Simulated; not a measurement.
In the unnamed program at the r²SCAN level (PAW), Sb2S3 in the orthorhombic phase (Pnma; Pearson symbol oP20) relaxes to a = 11.843 Å, b = 3.845 Å, c = 11.401 Å. S on 4c has 2 nearest neighbours from 2.54 Å (bent). Its formation energy from the elements is -0.30 eV/atom, with no fitted shifts.

The Kohn–Sham gap is 1.56 eV (indirect).

Measured, for comparison: gap (eV) 1.73 [indirect, UV-vis, bulk at ambient condition; temperature not stated; as given in Phase transition mechanism and bandgap engineering of Sb2S3 at gigapascal pressures (2021), PMC9814834] against 1.56 (no spin–orbit coupling); ΔH_f (eV/atom) -0.42 [room temperature; 298 K; as given in Amanda Wang, Ryan Kingsbury, Matthew McDermott et al., Scientific Reports (2021), doi:10.1038/s41598-021-94550-5] against -0.30. The calculation is for a static lattice.

The r²SCAN relaxation kept the symmetry of its start. A crystal of weakly bound chains computed without a dispersion correction: the cell and the soft elastic constants depend strongly on that. The references are the lowest solids computed at this level, not always the standard phases. Spin–orbit coupling is left out wherever it is not named.

Potentials: the later of the program's two PAW sets.
